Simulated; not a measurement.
**CH+ (singlet): correlated methods under varied settings**

What do other methods and options give for CH+ (singlet) at this geometry, and how long do they take?

Program: an electronic-structure code, Gaussian basis. Level of theory: the settings change from run to run. These are calculated values, not measurements.

15 further runs of the same task are left out: 4 that didn't finish, 11 set aside as unsound or not needed.

## Step 1: The system

The geometry is a PBE0/def2-TZVP stationary point (not a proven minimum) of the parent state, kept for this charge and spin.

2 atoms, charge 1, spin multiplicity 1.

Atoms are counted from 1 here; the program's logs count them from 0.

Bond lengths: C1–H2 1.123 Å.

## Step 2: BCCD(T) on RHF/x2c-TZVPPall

in.yaml

```yaml
crystal:
  periodic: [false, false, false]
  atoms:
    - {symbol: C, position_ang: [0.000000, 0.000000, 0.000000]}
    - {symbol: H, position_ang: [0.000000, 0.000000, 1.122532]}
basis:
  gaussian: {orbitals: x2c-TZVPPall}
total_charge: 1
magnetization: {spin_polarized: false}
correlation: {method: bccd_t, electrons: outside_noble_gas}
```

On the command line:

```console
$ dft run in.yaml --threads 1 --pin off --events-out ev --progress --plain --max-ram 2393MiB
```

The program printed:

```text
Functional definition: HF
  name "HF"
  cite "Fock, Z. Phys. 61, 126 (1930) doi:10.1007/BF01340294"
  parent pbe
  exchange = exact_x
  correlation = 0
270 factors; integrals over basis functions are off by at most 8.6e-4 eV
mean field evaluation 1: about -1031.7351 eV, gradient 7.2e0 eV
mean field evaluation 2: about -1031.7340 eV, gradient 7.2e0 eV
mean field evaluation 4: about -1031.9448 eV, gradient 3.0e-1 eV
mean field evaluation 8: about -1031.9453 eV, gradient 8.6e-4 eV
mean field -1031.94532814 eV, -37.9232913316 hartree, gradient 7.6e-7 eV, S^2 0.000000; 0 other end points of the search recorded, 0 dependent functions left out; unrestricted orbitals would lower it
mean field evaluation 16: about -1031.9434 eV, gradient 9.2e0 eV
1 core orbitals not correlated: weight in the atoms' cores, before any rotation towards them, 1.000 or more for the frozen orbitals, at most 0.000 for the correlated occupied ones
reference -1031.94532814 eV, -37.9232913316 hartree; 2, 2 occupied and 42, 42 virtual orbitals, 270 factors
second order -2.27847362 eV of doubles, -0.00000000 eV of singles
cycle   1  -2.75156930 eV  change   -4.7e-1 eV  update   5.9e-2
cycle   2  -3.05358449 eV  change   -3.0e-1 eV  update   3.1e-2
cycle   3  -3.07329661 eV  change   -2.0e-2 eV  update   1.0e-2
cycle   4  -3.07832581 eV  change   -5.0e-3 eV  update   3.6e-3
cycle   5  -3.07901163 eV  change   -6.9e-4 eV  update   1.7e-3
cycle   6  -3.07919868 eV  change   -1.9e-4 eV  update   5.5e-4
cycle   7  -3.07958251 eV  change   -3.8e-4 eV  update   9.3e-5
cycle   8  -3.07949861 eV  change    8.4e-5 eV  update   2.0e-5
cycle   9  -3.07948758 eV  change    1.1e-5 eV  update   4.0e-6
cycle  10  -3.07949182 eV  change   -4.2e-6 eV  update   7.4e-7
perturbative correction -0.05826649 eV, -0.0021412539 hartree
Total energy: -1035.08308645 eV, -38.0386018225 hartree
Relativity: scalar
```

It took 0.36 s on 1 thread of Arm Neoverse V1, shared host.

From the report: correlation -3.1378 eV; largest double amplitude 0.11.

## Step 3: NEVPT2(2,6)/def2-mTZVP

in.yaml

```yaml
crystal:
  periodic: [false, false, false]
  atoms:
    - {symbol: C, position_ang: [0.000000, 0.000000, 0.000000]}
    - {symbol: H, position_ang: [0.000000, 0.000000, 1.122532]}
basis:
  gaussian: {orbitals: def2-mTZVP, point_charges: [{charge: -0.50, position_ang: [4.781, -0.555, -0.773]}]}
total_charge: 1
hamiltonian: {pseudopotentials: {relativity: none}}
correlation: {method: sc_nevpt2, electrons: outside_noble_gas, active_space: {window: {electrons: 2, orbitals: 6}, states: [{multiplicity: 1, weights: [1, 1]}], root: 1}}
scf: {lower_state_search: light}
```

Launched as before.

The program printed:

```text
Functional definition: HF
  name "HF"
  cite "Fock, Z. Phys. 61, 126 (1930) doi:10.1007/BF01340294"
  parent pbe
  exchange = exact_x
  correlation = 0
345 factors; integrals over basis functions are off by at most 1.6e-7 eV
mean field evaluation 1: about -1032.6847 eV, gradient 6.8e0 eV
mean field evaluation 2: about -1032.6829 eV, gradient 6.8e0 eV
mean field evaluation 4: about -1032.8816 eV, gradient 3.0e-1 eV
mean field evaluation 8: about -1032.8822 eV, gradient 2.4e-5 eV
mean field -1032.88217767 eV, -37.9577199168 hartree, gradient 5.2e-7 eV, S^2 0.000000; 0 other end points of the search recorded, 0 dependent functions left out; unrestricted orbitals would lower it
reference -1032.88217767 eV, -37.9577199168 hartree; 3, 3 occupied and 19, 19 virtual orbitals, 345 factors
state -1033.80867784 eV, -37.9917681699 hartree
state -1030.13218389 eV, -37.8566595092 hartree
state -1033.80867784 eV, -37.9917681699 hartree; corrected -1035.09476374 eV, -38.0390309549 hartree
state -1030.13218389 eV, -37.8566595092 hartree; corrected -1031.74564044 eV, -37.9159529439 hartree
Total energy: -1031.74564044 eV, -37.9159529439 hartree
```

Run time: 0.33 s. Hardware: 1 thread of Arm Neoverse V1, shared host.

From the report: 36 determinants; active occupations (of the averaged states) 1.45, 0.52, 0.02, 0.01, 0.00, 0.00.

## Step 4: MP2 on RHF/cc-pVTZ

in.yaml

```yaml
crystal:
  periodic: [false, false, false]
  atoms:
    - {symbol: C, position_ang: [0.000000, 0.000000, 0.000000]}
    - {symbol: H, position_ang: [0.000000, 0.000000, 1.122532]}
basis:
  gaussian: {orbitals: cc-pVTZ}
total_charge: 1
magnetization: {spin_polarized: false}
correlation: {method: mp2, electrons: valence}
scf: {lower_state_search: off}
```

Launched as before.

The program printed, cut to the lines that bear on the results:

```text
Functional definition: HF
  name "HF"
  cite "Fock, Z. Phys. 61, 126 (1930) doi:10.1007/BF01340294"
  parent pbe
[...]
252 factors; integrals over basis functions are off by at most 8.6e-4 eV
[...]
mean field -1031.51726165 eV, -37.9075601780 hartree, gradient 1.3e-6 eV, S^2 0.000000; 0 other end points of the search recorded, 0 dependent functions left out
1 core orbitals not correlated: weight in the atoms' cores, before any rotation towards them, 1.000 or more for the frozen orbitals, at most 0.000 for the correlated occupied ones
reference -1031.51726165 eV, -37.9075601780 hartree; 2, 2 occupied and 41, 41 virtual orbitals, 252 factors
second order -2.30304050 eV of doubles, -0.00000000 eV of singles
Total energy: -1033.82030215 eV, -37.9921953555 hartree
Checks for a lower state left out: stability, starts, cluster_reference, orbital_swaps, neighbouring_geometries, increment
```

Wall time 0.09 s (1 thread of Arm Neoverse V1, shared host).

## Step 5: BCCD(T)/x2c-TZVPPall

in.yaml

```yaml
crystal:
  periodic: [false, false, false]
  atoms:
    - {symbol: C, position_ang: [0.000000, 0.000000, 0.000000]}
    - {symbol: H, position_ang: [0.000000, 0.000000, 1.122532]}
basis:
  gaussian: {orbitals: x2c-TZVPPall}
total_charge: 1
magnetization: {spin_polarized: false}
hamiltonian: {xc: {name: PBE}}
correlation: {method: bccd_t, electrons: outside_noble_gas}
scf: {lower_state_search: light}
output: {forces: true}
```

Same command.

The program printed, cut to the lines that bear on the results:

```text
Functional definition: PBE
  name "PBE"
  cite "Perdew, Burke & Ernzerhof, Phys. Rev. Lett. 77, 3865 (1996) doi:10.1103/PhysRevLett.77.3865"
  parent pbe
[...]
270 factors; integrals over basis functions are off by at most 8.6e-4 eV
[...]
mean field -1035.14854985 eV, -38.0410075580 hartree, gradient 2.7e-6 eV, S^2 0.000000; 0 other end points of the search recorded, 0 dependent functions left out; unrestricted orbitals would lower it
[...]
1 core orbitals not correlated: weight in the atoms' cores, before any rotation towards them, 1.000 or more for the frozen orbitals, at most 0.000 for the correlated occupied ones
reference -1031.78966012 eV, -37.9175706373 hartree; 2, 2 occupied and 42, 42 virtual orbitals, 270 factors
second order -2.34319359 eV of doubles, -0.10173555 eV of singles
cycle   1  -2.89176342 eV  change   -4.5e-1 eV  update   5.7e-2
[...]
cycle  10  -3.20809190 eV  change   -2.5e-6 eV  update   1.0e-6
perturbative correction -0.05833455 eV, -0.0021437552 hartree
[...]
Total energy: -1035.05608657 eV, -38.0376095952 hartree
Relativity: scalar
Atom 0 at     0.000000     0.000000     0.000000 Å, force    -0.000000     0.000000    -0.242414 eV/Å
Atom 1 at     0.000000     0.000000     1.122532 Å, force     0.000000    -0.000000     0.242414 eV/Å
Dipole moment:     0.000000    -0.000000     0.273355 e Å
```

Wall time 1.1 s (1 thread of Arm Neoverse V1, shared host).

From the report: correlation -3.2664 eV; largest double amplitude 0.11.

## Step 6: CCSDT(Q)/B on UHF/def2-SVP

in.yaml

```yaml
crystal:
  periodic: [false, false, false]
  atoms:
    - {symbol: C, position_ang: [0.000000, 0.000000, 0.000000]}
    - {symbol: H, position_ang: [0.000000, 0.000000, 1.122532]}
basis:
  gaussian: {orbitals: def2-SVP}
total_charge: 1
magnetization: {spin_polarized: true, initial_magnetization: 0}
correlation: {method: ccsdt_q_b, electrons: outside_noble_gas}
scf: {lower_state_search: full}
output: {forces: true}
```

The command is unchanged.

The program printed, cut to the lines that bear on the results:

```text
Functional definition: HF
  name "HF"
  cite "Fock, Z. Phys. 61, 126 (1930) doi:10.1007/BF01340294"
  parent pbe
[...]
309 factors; integrals over basis functions are off by at most 1.4e-7 eV
[...]
mean field -1030.48266072 eV, -37.8695392952 hartree, gradient 1.4e-6 eV, S^2 0.541699; 7 other end points of the search recorded, 0 dependent functions left out
determinant -1030.48266072 eV, -37.8695392952 hartree, with singles and doubles -1032.76151911 eV, -37.9532857966 hartree
determinant -1028.92789572 eV, -37.8124027354 hartree, with singles and doubles -1031.30487364 eV, -37.8997550626 hartree
determinant -1030.17927113 eV, -37.8583899335 hartree, with singles and doubles -1032.91839006 eV, -37.9590506976 hartree
1 core orbitals not correlated: weight in the atoms' cores, before any rotation towards them, 1.000 or more for the frozen orbitals, at most 0.000 for the correlated occupied ones
reference -1030.48266072 eV, -37.8695392952 hartree; 2, 2 occupied and 16, 16 virtual orbitals, 309 factors
second order -1.49587758 eV of doubles, -0.00000000 eV of singles
cycle   1  -1.87448806 eV  change   -3.8e-1 eV  update   5.2e-2
[...]
cycle  23  -2.44880427 eV  change   -3.2e-7 eV  update   7.4e-8
perturbative correction -0.00194696 eV, -0.0000715495 hartree
[...]
Total energy: -1032.93341195 eV, -37.9596027419 hartree
Atom 0 at     0.000000     0.000000     0.000000 Å, force     0.000000    -0.000000    -0.429048 eV/Å
Atom 1 at     0.000000     0.000000     1.122532 Å, force     0.000000     0.000000     0.429048 eV/Å
Dipole moment:     0.000000     0.000000     0.276897 e Å
```

It took 3.2 s on 1 thread of Arm Neoverse V1, shared host.

From the report: ⟨S²⟩ of the determinant 0.542 (pure singlet: 0.00); correlation -2.4508 eV; T1 0.180; largest double amplitude 0.15. The determinant is far from a pure spin state, so its energy mixes those of several spin states (harmless only where they are near-degenerate, as at dissociation).

## Step 7: BCCD on RHF/cc-pVTZ

in.yaml

```yaml
crystal:
  periodic: [false, false, false]
  atoms:
    - {symbol: C, position_ang: [0.000000, 0.000000, 0.000000]}
    - {symbol: H, position_ang: [0.000000, 0.000000, 1.122532]}
basis:
  gaussian: {orbitals: cc-pVTZ}
total_charge: 1
magnetization: {spin_polarized: false}
correlation: {method: bccd, electrons: outside_noble_gas}
accuracy: high
```

The command is unchanged.

The program printed, cut to the lines that bear on the results:

```text
Functional definition: HF
  name "HF"
  cite "Fock, Z. Phys. 61, 126 (1930) doi:10.1007/BF01340294"
  parent pbe
[...]
590 factors; integrals over basis functions are off by at most 3.4e-9 eV
[...]
mean field -1031.51725858 eV, -37.9075600652 hartree, gradient 9.9e-8 eV, S^2 0.000000; 0 other end points of the search recorded, 0 dependent functions left out; unrestricted orbitals would lower it
1 core orbitals not correlated: weight in the atoms' cores, before any rotation towards them, 1.000 or more for the frozen orbitals, at most 0.000 for the correlated occupied ones
reference -1031.51725858 eV, -37.9075600652 hartree; 2, 2 occupied and 41, 41 virtual orbitals, 590 factors
second order -2.30305831 eV of doubles, -0.00000000 eV of singles
cycle   1  -2.77200525 eV  change   -4.7e-1 eV  update   5.9e-2
[...]
cycle  19  -3.09784120 eV  change   1.3e-10 eV  update  3.4e-10
Total energy: -1034.61509977 eV, -38.0214036293 hartree
```

Wall time 0.6 s (1 thread of Arm Neoverse V1, shared host).

From the report: correlation -3.0978 eV; largest double amplitude 0.11.

## Step 8: MRCISD+Q(2,9)/6-31G*

in.yaml

```yaml
crystal:
  periodic: [false, false, false]
  atoms:
    - {symbol: C, position_ang: [0.000000, 0.000000, 0.000000]}
    - {symbol: H, position_ang: [0.000000, 0.000000, 1.122532]}
basis:
  gaussian: {orbitals: "6-31G*"}
total_charge: 1
correlation: {method: fic_mrcisd_q, electrons: outside_noble_gas, active_space: {window: {electrons: 2, orbitals: 9}}}
```

The command is unchanged.

The program printed, cut to the lines that bear on the results:

```text
Functional definition: HF
  name "HF"
  cite "Fock, Z. Phys. 61, 126 (1930) doi:10.1007/BF01340294"
  parent pbe
[...]
174 factors; integrals over basis functions are off by at most 9.5e-4 eV
[...]
mean field -1031.18464646 eV, -37.8953367955 hartree, gradient 1.7e-6 eV, S^2 0.000000; 0 other end points of the search recorded, 0 dependent functions left out; unrestricted orbitals would lower it
reference -1031.18464646 eV, -37.8953367955 hartree; 3, 3 occupied and 14, 14 virtual orbitals, 174 factors
state -1032.64706694 eV, -37.9490797566 hartree
contracted CI cycle   1: correlation 0.00000000 eV, 0.0000000000 hartree, residual 9.15e0 eV
contracted CI cycle   2: correlation -1.09295919 eV, -0.0401655093 hartree, residual 2.18e0 eV
contracted CI cycle   3: correlation -1.16846991 eV, -0.0429404773 hartree, residual 6.50e-1 eV
contracted CI cycle   4: correlation -1.17549926 eV, -0.0431988011 hartree, residual 1.91e-1 eV
contracted CI cycle   5: correlation -1.17616423 eV, -0.0432232383 hartree, residual 7.11e-2 eV
contracted CI cycle   6: correlation -1.17626073 eV, -0.0432267845 hartree, residual 2.62e-2 eV
contracted CI cycle   7: correlation -1.17627055 eV, -0.0432271454 hartree, residual 7.61e-3 eV
contracted CI cycle   8: correlation -1.17627129 eV, -0.0432271727 hartree, residual 2.21e-3 eV
contracted CI cycle   9: correlation -1.17627135 eV, -0.0432271749 hartree, residual 5.97e-4 eV
state -1032.64706694 eV, -37.9490797566 hartree; corrected -1033.84716602 eV, -37.9931825844 hartree
WARN: 2 active orbitals are nearly empty or full. The corrections depend on them more than the energy does, and are more stable in an active space without them
Total energy: -1033.84716602 eV, -37.9931825844 hartree
```

Wall time 2 s (1 thread of Arm Neoverse V1, shared host); peak memory 0.3 GiB.

From the report: 33 determinants; active occupations 1.88, 0.06, 0.06, 0.01, 0.00, 0.00, 0.00, 0.00, 0.00. The report marks this result as in doubt.

## Step 9: CCSDT(Q)/B on UHF/pcseg-2

in.yaml

```yaml
crystal:
  periodic: [false, false, false]
  atoms:
    - {symbol: C, position_ang: [0.000000, 0.000000, 0.000000]}
    - {symbol: H, position_ang: [0.000000, 0.000000, 1.122532]}
basis:
  gaussian: {orbitals: pcseg-2}
total_charge: 1
magnetization: {spin_polarized: true, initial_magnetization: 0}
hamiltonian: {pseudopotentials: {relativity: none}}
correlation: {method: ccsdt_q_b, electrons: outside_noble_gas}
accuracy: high
```

Same command.

The program printed, cut to the lines that bear on the results:

```text
Functional definition: HF
  name "HF"
  cite "Fock, Z. Phys. 61, 126 (1930) doi:10.1007/BF01340294"
  parent pbe
[...]
600 factors; integrals over basis functions are off by at most 3.2e-9 eV
[...]
mean field -1031.74643673 eV, -37.9159822071 hartree, gradient 1.2e-8 eV, S^2 0.524442; 5 other end points of the search recorded, 0 dependent functions left out
determinant -1031.74643673 eV, -37.9159822071 hartree, with singles and doubles -1034.46384900 eV, -38.0158452660 hartree
determinant -1030.16227579 eV, -37.8577653662 hartree, with singles and doubles -1032.82262005 eV, -37.9555312146 hartree
determinant -1031.47010164 eV, -37.9058270799 hartree, with singles and doubles -1034.58749830 eV, -38.0203892941 hartree
1 core orbitals not correlated: weight in the atoms' cores, before any rotation towards them, 1.000 or more for the frozen orbitals, at most 0.000 for the correlated occupied ones
reference -1031.74643673 eV, -37.9159822071 hartree; 2, 2 occupied and 41, 41 virtual orbitals, 600 factors
second order -1.84526822 eV of doubles, -0.00000000 eV of singles
cycle   1  -2.22112349 eV  change   -3.8e-1 eV  update   5.3e-2
[...]
cycle  34  -2.83206692 eV  change   4.2e-10 eV  update  2.8e-10
perturbative correction -0.00208411 eV, -0.0000765898 hartree
Total energy: -1034.58058776 eV, -38.0201353364 hartree
```

Run time: 11 s. Hardware: 1 thread of Arm Neoverse V1, shared host.

From the report: ⟨S²⟩ of the determinant 0.524 (pure singlet: 0.00); correlation -2.8342 eV; T1 0.177; largest double amplitude 0.14. The determinant is far from a pure spin state, so its energy mixes those of several spin states (harmless only where they are near-degenerate, as at dissociation).

## Step 10: CCSDT on UHF/cc-pVTZ-DK

in.yaml

```yaml
crystal:
  periodic: [false, false, false]
  atoms:
    - {symbol: C, position_ang: [0.000000, 0.000000, 0.000000]}
    - {symbol: H, position_ang: [0.000000, 0.000000, 1.122532]}
basis:
  gaussian: {orbitals: cc-pVTZ-DK}
total_charge: 1
magnetization: {spin_polarized: true, initial_magnetization: 0}
correlation: {method: ccsdt, electrons: valence}
scf: {lower_state_search: light}
output: {forces: true}
```

The command is unchanged.

The program printed, cut to the lines that bear on the results:

```text
Functional definition: HF
  name "HF"
  cite "Fock, Z. Phys. 61, 126 (1930) doi:10.1007/BF01340294"
  parent pbe
[...]
489 factors; integrals over basis functions are off by at most 2.4e-7 eV
[...]
mean field -1032.20393378 eV, -37.9327949133 hartree, gradient 7.9e-6 eV, S^2 0.525592; 5 other end points of the search recorded, 0 dependent functions left out
determinant -1032.20393378 eV, -37.9327949133 hartree, with singles and doubles -1034.96620876 eV, -38.0343066467 hartree
determinant -1030.62518153 eV, -37.8747768384 hartree, with singles and doubles -1033.32346114 eV, -37.9739367852 hartree
determinant -1031.92572225 eV, -37.9225708282 hartree, with singles and doubles -1035.09245677 eV, -38.0389461753 hartree
1 core orbitals not correlated: weight in the atoms' cores, before any rotation towards them, 1.000 or more for the frozen orbitals, at most 0.000 for the correlated occupied ones
reference -1032.20393378 eV, -37.9327949133 hartree; 2, 2 occupied and 41, 41 virtual orbitals, 489 factors
second order -1.88953780 eV of doubles, -0.00000000 eV of singles
cycle   1  -2.26933482 eV  change   -3.8e-1 eV  update   5.4e-2
[...]
cycle  22  -2.88841158 eV  change   -5.8e-8 eV  update   4.6e-8
[...]
Total energy: -1035.09234536 eV, -38.0389420812 hartree
Relativity: scalar
Atom 0 at     0.000000     0.000000     0.000000 Å, force     0.000000    -0.000000    -0.247994 eV/Å
Atom 1 at     0.000000     0.000000     1.122532 Å, force    -0.000000    -0.000000     0.247994 eV/Å
Dipole moment:     0.000000     0.000000     0.274408 e Å
```

Run time: 26 s. Hardware: 1 thread of Arm Neoverse V1, shared host; peak memory 0.32 GiB.

From the report: ⟨S²⟩ of the determinant 0.526 (pure singlet: 0.00); correlation -2.8884 eV; T1 0.177; largest double amplitude 0.14. The determinant is far from a pure spin state, so its energy mixes those of several spin states (harmless only where they are near-degenerate, as at dissociation).

## Step 11: All runs side by side

Where basis and cores are those of an earlier FCI/cc-pVTZ run (-1034.6888 eV), and the state is the same kind, the miss against it is given. † marks a result that the program doubts.

```csv
level,correlated,functions,energy (eV),from FCI (meV),time
BCCD(T) on RHF/x2c-TZVPPall,outside noble gas,45,-1035.0831,,0.36 s
"NEVPT2(2,6)/def2-mTZVP (excited root 1 of an average, beside a point charge)",outside noble gas,22,-1031.7456,,0.33 s
MP2 on RHF/cc-pVTZ,valence,44,-1033.8203,868.5,0.09 s
BCCD(T)/x2c-TZVPPall (on PBE orbitals),outside noble gas,45,-1035.0561,,1.1 s
CCSDT(Q)/B on UHF/def2-SVP,outside noble gas,19,-1032.9334,,3.2 s
BCCD on RHF/cc-pVTZ,outside noble gas,44,-1034.6151,73.7,0.6 s
"MRCISD+Q(2,9)/6-31G* †",outside noble gas,17,-1033.8472,,2 s
CCSDT(Q)/B on UHF/pcseg-2,outside noble gas,44,-1034.5806,,11 s
CCSDT on UHF/cc-pVTZ-DK,valence,44,-1035.0923,,26 s
```

## Step 12: Summary of results

```
quantity                          value
    runs                              9
quickest     MP2 on RHF/cc-pVTZ, 0.09 s
 slowest  CCSDT on UHF/cc-pVTZ-DK, 26 s
```

Total energies in different bases, with other cores or another treatment of relativity can't be set against each other. CCSDT on UHF/cc-pVTZ-DK took 289 times as long as MP2 on RHF/cc-pVTZ; the jobs differ in more than the method. Among the correlated runs with a miss given, it spans +74 to +869 meV.
